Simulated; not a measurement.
# C₃H₃ClO: one molecule under many settings

How do the results and run time of C₃H₃ClO respond when the settings are drawn wide?

Program: an electronic-structure code, Gaussian basis. Level of theory: the settings change from run to run. These are calculated values, not measurements.

### 1 The geometry

The structure was relaxed beforehand with PBE0-D4 in a triple-zeta def2 set.

8 atoms, charge 0, spin multiplicity 1.

Atoms are counted from 1 here; the program's logs count them from 0.

Bond lengths: Cl1–C2 1.687 Å, C2–C3 1.333 Å, C2–O5 1.365 Å, C3–C4 1.502 Å, C3–H6 1.074 Å, C4–O5 1.470 Å, C4–H7 1.091 Å, C4–H8 1.091 Å. Angles: Cl1–C2–C3 138.7°, Cl1–C2–O5 120.7°, C3–C2–O5 100.6°, C2–C3–C4 85.3°, C2–C3–H6 137.6°, C4–C3–H6 137.1°, C3–C4–O5 88.6°, C3–C4–H7 117.3°, C3–C4–H8 117.3°, O5–C4–H7 109.6°, O5–C4–H8 109.6°, H7–C4–H8 111.6°, C2–O5–C4 85.4°.

### 2 BLYP/def2-TZVPD

Options: the search for lower states set to full.

Input file in.yaml:

```yaml
crystal:
  periodic: [false, false, false]
  atoms:
    - {symbol: Cl, position_ang: [-0.515728, 0.684224, 2.534304]}
    - {symbol: C, position_ang: [-0.199891, 0.232847, 0.939600]}
    - {symbol: C, position_ang: [0.574679, 0.615754, -0.074853]}
    - {symbol: C, position_ang: [-0.062647, -0.516333, -0.828453]}
    - {symbol: O, position_ang: [-0.853569, -0.822873, 0.371921]}
    - {symbol: H, position_ang: [1.309682, 1.374615, -0.268648]}
    - {symbol: H, position_ang: [0.570059, -1.369281, -1.078481]}
    - {symbol: H, position_ang: [-0.730385, -0.256054, -1.651091]}
basis:
  gaussian: {orbitals: def2-TZVPD}
hamiltonian: {xc: {name: BLYP}}
scf: {lower_state_search: full}
output: {forces: true}
```

On the command line:

```sh
$ dft run in.yaml --threads 2 --pin off --events-out ev --progress --plain --max-ram 4352MiB
```

The log of the run:

```text
Functional definition: BLYP
  name "BLYP"
  cite "Becke, Phys. Rev. A 38, 3098 (1988) doi:10.1103/PhysRevA.38.3098"
  cite "Lee, Yang & Parr, Phys. Rev. B 37, 785 (1988) doi:10.1103/PhysRevB.37.785"
  parameter beta = 0.0042
  parameter a = 0.04918
  parameter b = 0.132
  parameter c = 0.2533
  parameter d = 0.349
  exchange = b88_x(beta = beta)
  correlation = lyp_c(a = a, b = b, c = c, d = d)
1139 factors; their error is unknown
mean field evaluation 1: about -17715.2389 eV, gradient 7.5e1 eV
mean field evaluation 2: about -17616.5904 eV, gradient 1.9e2 eV
mean field evaluation 4: about -17725.1319 eV, gradient 4.1e1 eV
mean field evaluation 8: about -17728.3069 eV, gradient 3.6e-1 eV
mean field evaluation 16: about -17728.2716 eV, gradient 4.0e-4 eV
mean field -17728.27162888 eV, -651.5019657072 hartree, gradient 2.9e-5 eV, S^2 0.000000; 0 other end points of the search recorded, 0 dependent functions left out
the calculation of the forces begins
reference -17728.27201021 eV, -651.5019797209 hartree; 23, 23 occupied and 201, 201 virtual orbitals, 1139 factors
Total energy: -17728.27201021 eV, -651.5019797209 hartree
Atom 0 at    -0.515728     0.684224     2.534304 Å, force    -0.150112     0.224255     0.776741 eV/Å
Atom 1 at    -0.199891     0.232847     0.939600 Å, force     0.139491     0.407635     0.477281 eV/Å
Atom 2 at     0.574679     0.615754    -0.074853 Å, force     0.531382     0.434607    -0.363062 eV/Å
Atom 3 at    -0.062647    -0.516333    -0.828453 Å, force     0.333154    -0.072019    -0.894877 eV/Å
Atom 4 at    -0.853569    -0.822873     0.371921 Å, force    -0.959302    -0.971313     0.288640 eV/Å
Atom 5 at     1.309682     1.374615    -0.268648 Å, force     0.121822     0.120259    -0.043169 eV/Å
Atom 6 at     0.570059    -1.369281    -1.078481 Å, force     0.097094    -0.161911    -0.074483 eV/Å
Atom 7 at    -0.730385    -0.256054    -1.651091 Å, force    -0.113529     0.018488    -0.167070 eV/Å
Dipole moment:     0.212204     0.076729    -0.332765 e Å
```

It took 13 s on 2 threads of Intel Xeon at 2.50GHz, shared host.

Largest force 1.395 eV/Å, dipole 1.93 D.

### 3 r2SCAN50/aug-cc-pVDZ

Options: unrestricted orbitals, density fitting with cc-pVTZ-jkfit, a point charge of 0.50 e beside it.

Edit in.yaml of step 2 so:

```diff
@@ -12,5 +12,5 @@
 basis:
-  gaussian: {orbitals: def2-TZVPD}
-hamiltonian: {xc: {name: BLYP}}
-scf: {lower_state_search: full}
+  gaussian: {orbitals: aug-cc-pVDZ, fitting: {mean_field: cc-pVTZ-jkfit}, point_charges: [{charge: 0.50, position_ang: [3.983, -0.862, 0.624]}]}
+magnetization: {spin_polarized: true, initial_magnetization: 0}
+hamiltonian: {xc: {name: r2SCAN50}}
 output: {forces: true}
```

Launched as before.

The log of the run:

```text
Functional definition: r2SCAN50
  name "r2SCAN50"
  cite "Bursch, Neugebauer, Ehlert & Grimme, J. Chem. Phys. 156, 134105 (2022) doi:10.1063/5.0086040"
  cite "Furness, Kaplan, Ning, Perdew & Sun, J. Phys. Chem. Lett. 11, 8208 (2020) doi:10.1021/acs.jpclett.0c02405"
  cite "Furness, Kaplan, Ning, Perdew & Sun, J. Phys. Chem. Lett. 11, 9248 (2020) doi:10.1021/acs.jpclett.0c03077"
  parent r2scan
  parameter a = 0.5
  parameter k0 = 0.174
  parameter k1 = 0.065
  parameter a1 = 4.9479
  exchange = (1 - a)*r2scan_x(k0 = k0, k1 = k1, a1 = a1) + a*exact_x
  correlation = r2scan_c
527 factors; integrals over basis functions are off by at most 2.9e-1 eV
mean field evaluation 1: about -17718.2261 eV, gradient 3.2e1 eV
mean field evaluation 2: about -17718.6092 eV, gradient 3.1e1 eV
mean field evaluation 4: about -17723.1112 eV, gradient 1.4e0 eV
mean field evaluation 8: about -17723.1205 eV, gradient 4.6e-2 eV
mean field evaluation 16: about -17721.3992 eV, gradient 7.1e0 eV
mean field -17723.12054466 eV, -651.3126668538 hartree, gradient 6.3e-5 eV, S^2 0.000000; 1 other end points of the search recorded, 0 dependent functions left out
the calculation of the forces begins
reference -17723.12056510 eV, -651.3126676049 hartree; 23, 23 occupied and 123, 123 virtual orbitals, 527 factors
Total energy: -17723.12056510 eV, -651.3126676049 hartree
Atom 0 at    -0.515728     0.684224     2.534304 Å, force     0.003492    -0.010751    -0.058051 eV/Å
Atom 1 at    -0.199891     0.232847     0.939600 Å, force    -0.190698    -0.368938    -0.196174 eV/Å
Atom 2 at     0.574679     0.615754    -0.074853 Å, force     0.040119    -0.241437     0.119162 eV/Å
Atom 3 at    -0.062647    -0.516333    -0.828453 Å, force    -0.229247    -0.083877     0.065364 eV/Å
Atom 4 at    -0.853569    -0.822873     0.371921 Å, force     0.587014     0.599684    -0.083108 eV/Å
Atom 5 at     1.309682     1.374615    -0.268648 Å, force    -0.115971     0.082269    -0.008886 eV/Å
Atom 6 at     0.570059    -1.369281    -1.078481 Å, force    -0.114183     0.045740     0.018609 eV/Å
Atom 7 at    -0.730385    -0.256054    -1.651091 Å, force     0.074507    -0.035204     0.114886 eV/Å
Dipole moment:     0.086021     0.130232    -0.338449 e Å
```

Wall time 23 s (2 threads of Intel Xeon at 2.50GHz, shared host).

Largest force 0.843 eV/Å, dipole 1.79 D, ⟨S²⟩ 0.000.

### 4 LC-wPBE/def2-SVP

Set apart from the defaults: charge +1, multiplicity 2.

Edit in.yaml of step 3 so:

```diff
@@ -12,5 +12,6 @@
 basis:
-  gaussian: {orbitals: aug-cc-pVDZ, fitting: {mean_field: cc-pVTZ-jkfit}, point_charges: [{charge: 0.50, position_ang: [3.983, -0.862, 0.624]}]}
-magnetization: {spin_polarized: true, initial_magnetization: 0}
-hamiltonian: {xc: {name: r2SCAN50}}
+  gaussian: {orbitals: def2-SVP}
+total_charge: 1
+magnetization: {spin_polarized: true, initial_magnetization: 1}
+hamiltonian: {xc: {name: LC-wPBE}}
 output: {forces: true}
```

Same command.

The log of the run:

```text
Functional definition: LC-wPBE
  name "LC-wPBE"
  cite "Vydrov & Scuseria, J. Chem. Phys. 125, 234109 (2006) doi:10.1063/1.2409292"
  cite "Heyd & Scuseria, J. Chem. Phys. 120, 7274 (2004) doi:10.1063/1.1668634"
  cite "Ernzerhof & Perdew, J. Chem. Phys. 109, 3313 (1998) doi:10.1063/1.476928"
  cite "Perdew, Burke & Ernzerhof, Phys. Rev. Lett. 77, 3865 (1996) doi:10.1103/PhysRevLett.77.3865"
  parent pbe
  parameter omega = 0.4/bohr
  exchange = pbe_x_sr(omega) + exact_x_lr(omega)
  correlation = pbe_c
986 factors; their error is unknown
283 factors; integrals over basis functions are off by at most 1.7e-5 eV
mean field evaluation 1: about -17698.3062 eV, gradient 3.5e1 eV
mean field evaluation 2: about -17696.0716 eV, gradient 4.6e1 eV
mean field evaluation 4: about -17703.6082 eV, gradient 2.3e0 eV
mean field evaluation 8: about -17703.6900 eV, gradient 1.9e-1 eV
mean field evaluation 16: about -17703.6331 eV, gradient 5.4e-3 eV
mean field -17703.63312930 eV, -650.5965175481 hartree, gradient 2.1e-5 eV, S^2 0.757078; 0 other end points of the search recorded, 0 dependent functions left out
the calculation of the forces begins
reference -17703.63312930 eV, -650.5965175482 hartree; 23, 22 occupied and 66, 67 virtual orbitals, 986 factors
Total energy: -17703.63312930 eV, -650.5965175482 hartree
Atom 0 at    -0.515728     0.684224     2.534304 Å, force     0.458996    -0.297791    -1.621489 eV/Å
Atom 1 at    -0.199891     0.232847     0.939600 Å, force    -4.588421    -2.971828     4.644384 eV/Å
Atom 2 at     0.574679     0.615754    -0.074853 Å, force     1.357382    -0.036367    -3.154339 eV/Å
Atom 3 at    -0.062647    -0.516333    -0.828453 Å, force     0.163562    -0.141988    -0.645918 eV/Å
Atom 4 at    -0.853569    -0.822873     0.371921 Å, force     1.955998     2.952809     1.296550 eV/Å
Atom 5 at     1.309682     1.374615    -0.268648 Å, force     0.459115     0.493575    -0.082999 eV/Å
Atom 6 at     0.570059    -1.369281    -1.078481 Å, force     0.281101    -0.157107    -0.136968 eV/Å
Atom 7 at    -0.730385    -0.256054    -1.651091 Å, force    -0.087733     0.158698    -0.299221 eV/Å
Dipole moment:     0.479213     0.165399    -0.766749 e Å
```

Wall time 8 s (2 threads of Intel Xeon at 2.50GHz, shared host).

Largest force 7.173 eV/Å, ⟨S²⟩ 0.757.

### 5 B3LYP5/def2-TZVP

Set apart from the defaults: atoms shaken by 0.08 Å.

Input file in.yaml:

```yaml
crystal:
  periodic: [false, false, false]
  atoms:
    - {symbol: Cl, position_ang: [-0.420468, 0.657130, 2.543158]}
    - {symbol: C, position_ang: [-0.173517, 0.123944, 0.916296]}
    - {symbol: C, position_ang: [0.613198, 0.531251, -0.036429]}
    - {symbol: C, position_ang: [-0.196136, -0.524477, -0.935009]}
    - {symbol: O, position_ang: [-0.852955, -0.928286, 0.375790]}
    - {symbol: H, position_ang: [1.205093, 1.460509, -0.369159]}
    - {symbol: H, position_ang: [0.475731, -1.424711, -1.129128]}
    - {symbol: H, position_ang: [-0.769872, -0.201989, -1.587004]}
basis:
  gaussian: {orbitals: def2-TZVP}
hamiltonian: {xc: {name: B3LYP5}}
output: {forces: true}
```

Launched as before.

The log of the run:

```text
Functional definition: B3LYP5
  name "B3LYP5"
  cite "Stephens, Devlin, Chabalowski & Frisch, J. Phys. Chem. 98, 11623 (1994) doi:10.1021/j100096a001"
  cite "Becke, Phys. Rev. A 38, 3098 (1988) doi:10.1103/PhysRevA.38.3098"
  cite "Lee, Yang & Parr, Phys. Rev. B 37, 785 (1988) doi:10.1103/PhysRevB.37.785"
  cite "Vosko, Wilk & Nusair, Can. J. Phys. 58, 1200 (1980) doi:10.1139/p80-159"
  parameter a0 = 0.2
  parameter ax = 0.72
  parameter ac = 0.81
  exchange = (1 - a0 - ax)*slater_x + ax*b88_x + a0*exact_x
  correlation = (1 - ac)*vwn5_c + ac*lyp_c
1086 factors; their error is unknown
mean field evaluation 1: about -17717.1812 eV, gradient 5.7e1 eV
mean field evaluation 2: about -17709.3201 eV, gradient 8.0e1 eV
mean field evaluation 4: about -17724.3863 eV, gradient 4.2e0 eV
mean field evaluation 8: about -17724.4431 eV, gradient 4.9e-1 eV
mean field evaluation 16: about -17724.4434 eV, gradient 3.8e-4 eV
mean field -17724.44336947 eV, -651.3612797687 hartree, gradient 3.1e-5 eV, S^2 0.000000; 0 other end points of the search recorded, 0 dependent functions left out
the calculation of the forces begins
reference -17724.44361657 eV, -651.3612888495 hartree; 23, 23 occupied and 156, 156 virtual orbitals, 1086 factors
Total energy: -17724.44361657 eV, -651.3612888495 hartree
Atom 0 at    -0.420468     0.657130     2.543158 Å, force    -0.067132    -0.392455    -0.245968 eV/Å
Atom 1 at    -0.173517     0.123944     0.916296 Å, force    -0.562847    -0.168657     1.953921 eV/Å
Atom 2 at     0.613198     0.531251    -0.036429 Å, force     0.609562     1.731274    -3.896748 eV/Å
Atom 3 at    -0.196136    -0.524477    -0.935009 Å, force     8.379175    -4.103445     8.268935 eV/Å
Atom 4 at    -0.852955    -0.928286     0.375790 Å, force    -0.610414     0.738841    -0.467063 eV/Å
Atom 5 at     1.205093     1.460509    -0.369159 Å, force    -1.003937    -1.831243     1.054229 eV/Å
Atom 6 at     0.475731    -1.424711    -1.129128 Å, force    -1.123013     1.225615    -0.616342 eV/Å
Atom 7 at    -0.769872    -0.201989    -1.587004 Å, force    -5.621393     2.800071    -6.050963 eV/Å
Dipole moment:     0.141149     0.136094    -0.435978 e Å
```

Run time: 11 s. Hardware: 2 threads of Intel Xeon at 2.50GHz, shared host.

Largest force 12.467 eV/Å, dipole 2.30 D.

### 6 LC-wPBE/STO-3G

Input file in.yaml:

```yaml
crystal:
  periodic: [false, false, false]
  atoms:
    - {symbol: Cl, position_ang: [-0.515728, 0.684224, 2.534304]}
    - {symbol: C, position_ang: [-0.199891, 0.232847, 0.939600]}
    - {symbol: C, position_ang: [0.574679, 0.615754, -0.074853]}
    - {symbol: C, position_ang: [-0.062647, -0.516333, -0.828453]}
    - {symbol: O, position_ang: [-0.853569, -0.822873, 0.371921]}
    - {symbol: H, position_ang: [1.309682, 1.374615, -0.268648]}
    - {symbol: H, position_ang: [0.570059, -1.369281, -1.078481]}
    - {symbol: H, position_ang: [-0.730385, -0.256054, -1.651091]}
basis:
  gaussian: {orbitals: STO-3G}
hamiltonian: {xc: {name: LC-wPBE}}
output: {forces: true}
```

Same command.

The log of the run:

```text
Functional definition: LC-wPBE
  name "LC-wPBE"
  cite "Vydrov & Scuseria, J. Chem. Phys. 125, 234109 (2006) doi:10.1063/1.2409292"
  cite "Heyd & Scuseria, J. Chem. Phys. 120, 7274 (2004) doi:10.1063/1.1668634"
  cite "Ernzerhof & Perdew, J. Chem. Phys. 109, 3313 (1998) doi:10.1063/1.476928"
  cite "Perdew, Burke & Ernzerhof, Phys. Rev. Lett. 77, 3865 (1996) doi:10.1103/PhysRevLett.77.3865"
  parent pbe
  parameter omega = 0.4/bohr
  exchange = pbe_x_sr(omega) + exact_x_lr(omega)
  correlation = pbe_c
426 factors; integrals over basis functions are off by at most 3.5e-5 eV
187 factors; integrals over basis functions are off by at most 1.5e-6 eV
mean field evaluation 1: about -17514.5913 eV, gradient 2.9e1 eV
mean field evaluation 2: about -17516.1659 eV, gradient 2.2e1 eV
mean field evaluation 4: about -17517.3871 eV, gradient 6.6e-1 eV
mean field evaluation 8: about -17517.2784 eV, gradient 2.2e-2 eV
mean field -17517.27841383 eV, -643.7481080704 hartree, gradient 2.9e-5 eV, S^2 0.000000; 0 other end points of the search recorded, 0 dependent functions left out
the calculation of the forces begins
reference -17517.27841383 eV, -643.7481080705 hartree; 23, 23 occupied and 9, 9 virtual orbitals, 426 factors
Total energy: -17517.27841383 eV, -643.7481080705 hartree
Atom 0 at    -0.515728     0.684224     2.534304 Å, force    -0.435221     0.784690     2.513651 eV/Å
Atom 1 at    -0.199891     0.232847     0.939600 Å, force     1.281088     1.366387    -0.251468 eV/Å
Atom 2 at     0.574679     0.615754    -0.074853 Å, force     0.479056     0.593254     0.063998 eV/Å
Atom 3 at    -0.062647    -0.516333    -0.828453 Å, force     0.317305    -0.297850    -1.297608 eV/Å
Atom 4 at    -0.853569    -0.822873     0.371921 Å, force    -2.111121    -2.473275    -0.015335 eV/Å
Atom 5 at     1.309682     1.374615    -0.268648 Å, force     0.316083     0.279516    -0.174712 eV/Å
Atom 6 at     0.570059    -1.369281    -1.078481 Å, force     0.369973    -0.377728    -0.290093 eV/Å
Atom 7 at    -0.730385    -0.256054    -1.651091 Å, force    -0.217162     0.125005    -0.548433 eV/Å
Dipole moment:     0.181361    -0.021526    -0.453760 e Å
```

Run time: 2.6 s. Hardware: 2 threads of Intel Xeon at 2.50GHz, shared host.

Largest force 3.252 eV/Å, dipole 2.35 D.

### 7 SPW92/aug-cc-pVDZ

This run has atoms shaken by 0.03 Å.

Input file in.yaml:

```yaml
crystal:
  periodic: [false, false, false]
  atoms:
    - {symbol: Cl, position_ang: [-0.571535, 0.721745, 2.533607]}
    - {symbol: C, position_ang: [-0.197962, 0.241014, 0.948380]}
    - {symbol: C, position_ang: [0.624029, 0.608513, -0.096577]}
    - {symbol: C, position_ang: [-0.041939, -0.470636, -0.803025]}
    - {symbol: O, position_ang: [-0.844964, -0.780578, 0.325886]}
    - {symbol: H, position_ang: [1.327786, 1.355023, -0.296566]}
    - {symbol: H, position_ang: [0.537202, -1.372731, -1.028973]}
    - {symbol: H, position_ang: [-0.744942, -0.262043, -1.651856]}
basis:
  gaussian: {orbitals: aug-cc-pVDZ}
hamiltonian: {xc: {name: SPW92}}
output: {forces: true}
```

The command is unchanged.

The log of the run:

```text
Functional definition: SPW92
  name "SPW92"
  cite "Dirac, Proc. Camb. Phil. Soc. 26, 376 (1930) doi:10.1017/S0305004100016108"
  cite "Slater, Phys. Rev. 81, 385 (1951) doi:10.1103/PhysRev.81.385"
  cite "Perdew & Wang, Phys. Rev. B 45, 13244 (1992) doi:10.1103/PhysRevB.45.13244"
  exchange = slater_x
  correlation = pw_c
1370 factors; their error is unknown
mean field evaluation 1: about -17627.9373 eV, gradient 8.0e1 eV
mean field evaluation 2: about -17503.1970 eV, gradient 2.1e2 eV
mean field evaluation 4: about -17639.7740 eV, gradient 4.7e1 eV
mean field evaluation 8: about -17644.0485 eV, gradient 2.7e-1 eV
mean field evaluation 16: about -17644.0026 eV, gradient 7.3e-4 eV
mean field -17644.00256816 eV, -648.4051348456 hartree, gradient 2.8e-5 eV, S^2 0.000000; 0 other end points of the search recorded, 0 dependent functions left out
the calculation of the forces begins
reference -17644.00264885 eV, -648.4051378108 hartree; 23, 23 occupied and 123, 123 virtual orbitals, 1370 factors
Total energy: -17644.00264885 eV, -648.4051378108 hartree
Atom 0 at    -0.571535     0.721745     2.533607 Å, force     0.029652    -0.135682    -0.117683 eV/Å
Atom 1 at    -0.197962     0.241014     0.948380 Å, force     0.894819     0.814621    -0.767471 eV/Å
Atom 2 at     0.624029     0.608513    -0.096577 Å, force    -1.484218    -0.495467     1.959999 eV/Å
Atom 3 at    -0.041939    -0.470636    -0.803025 Å, force    -0.498235    -0.895703    -1.968954 eV/Å
Atom 4 at    -0.844964    -0.780578     0.325886 Å, force    -1.071107    -0.470987     1.406108 eV/Å
Atom 5 at     1.327786     1.355023    -0.296566 Å, force     1.297621     1.303431    -0.342375 eV/Å
Atom 6 at     0.537202    -1.372731    -1.028973 Å, force     0.449482    -0.325391    -0.287566 eV/Å
Atom 7 at    -0.744942    -0.262043    -1.651856 Å, force     0.381987     0.205177     0.117942 eV/Å
Dipole moment:     0.181221     0.060829    -0.308292 e Å
```

Run time: 6.5 s. Hardware: 2 threads of Intel Xeon at 2.50GHz, shared host.

Largest force 2.508 eV/Å, dipole 1.74 D.

### 8 r2SCAN50/def2-mTZVP

This run has multiplicity 3, finite nuclei.

Input file in.yaml:

```yaml
crystal:
  periodic: [false, false, false]
  atoms:
    - {symbol: Cl, position_ang: [-0.515728, 0.684224, 2.534304]}
    - {symbol: C, position_ang: [-0.199891, 0.232847, 0.939600]}
    - {symbol: C, position_ang: [0.574679, 0.615754, -0.074853]}
    - {symbol: C, position_ang: [-0.062647, -0.516333, -0.828453]}
    - {symbol: O, position_ang: [-0.853569, -0.822873, 0.371921]}
    - {symbol: H, position_ang: [1.309682, 1.374615, -0.268648]}
    - {symbol: H, position_ang: [0.570059, -1.369281, -1.078481]}
    - {symbol: H, position_ang: [-0.730385, -0.256054, -1.651091]}
basis:
  gaussian: {orbitals: def2-mTZVP, nuclear_model: gaussian}
magnetization: {spin_polarized: true, initial_magnetization: 2}
hamiltonian: {xc: {name: r2SCAN50}}
```

The command is unchanged.

The log of the run:

```text
Functional definition: r2SCAN50
  name "r2SCAN50"
  cite "Bursch, Neugebauer, Ehlert & Grimme, J. Chem. Phys. 156, 134105 (2022) doi:10.1063/5.0086040"
  cite "Furness, Kaplan, Ning, Perdew & Sun, J. Phys. Chem. Lett. 11, 8208 (2020) doi:10.1021/acs.jpclett.0c02405"
  cite "Furness, Kaplan, Ning, Perdew & Sun, J. Phys. Chem. Lett. 11, 9248 (2020) doi:10.1021/acs.jpclett.0c03077"
  parent r2scan
  parameter a = 0.5
  parameter k0 = 0.174
  parameter k1 = 0.065
  parameter a1 = 4.9479
  exchange = (1 - a)*r2scan_x(k0 = k0, k1 = k1, a1 = a1) + a*exact_x
  correlation = r2scan_c
1029 factors; integrals over basis functions are off by at most 1.1e-3 eV
mean field evaluation 1: about -17715.0074 eV, gradient 3.1e1 eV
mean field evaluation 2: about -17715.2263 eV, gradient 3.3e1 eV
mean field evaluation 4: about -17720.0886 eV, gradient 3.0e0 eV
mean field evaluation 8: about -17720.2229 eV, gradient 3.8e-1 eV
mean field evaluation 16: about -17720.2249 eV, gradient 7.0e-4 eV
mean field -17720.22491969 eV, -651.2062545988 hartree, gradient 3.9e-5 eV, S^2 2.016172; 0 other end points of the search recorded, 0 dependent functions left out
reference -17720.22492653 eV, -651.2062548502 hartree; 24, 22 occupied and 88, 90 virtual orbitals, 1029 factors
Total energy: -17720.22492653 eV, -651.2062548502 hartree
```

Run time: 15 s. Hardware: 2 threads of Intel Xeon at 2.50GHz, shared host.

⟨S²⟩ 2.016.

(Part 1 of 2 ends here.)
